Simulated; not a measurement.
A calculation on 2H MoSe₂ returned lattice constant a 3.246 Å, lattice parameter c 12.760 Å, equilibrium volume per atom 19.40 Å³/atom.

For reference: lattice constant a 3.289 Å (measured, 300 K, not corrected to a static lattice; as tabulated in arXiv:1605.07067); lattice parameter c 12.927 Å (measured, 300 K, no zero-point or thermal correction; as tabulated in arXiv:1605.07067).

Question: Which level of theory produced these numbers?
A. PBE0-D4
B. HSE06
C. PBE
D. PBE-D4

Answer: A, PBE0-D4

The others give: PBE-D4 3.281 Å, 12.801 Å, 19.89 Å³/atom; HSE06 3.282 Å, 14.597 Å, 22.69 Å³/atom; PBE 3.321 Å, 15.036 Å, 23.93 Å³/atom.

Unless a cell is named, each level is at its own relaxed cell (HSE06 22.69, PBE 23.93, PBE-D4 19.89, PBE0-D4 19.40 Å³/atom).

The crystal itself was run without spin with PBE-D4, HSE06, PBE; a magnetic state was not tried in these runs.

Caveats: for a layered or molecular solid the relaxed cell lies over 5 % above the published volume, where the minimum can be shallow (HSE06, PBE); the cell comes from a level without a dispersion term, which matters for the spacing of layers, chains or molecules (HSE06, PBE). The program's density-functional and Hartree–Fock values are scalar-relativistic unless marked +SOC, with PAW data made under PBE.
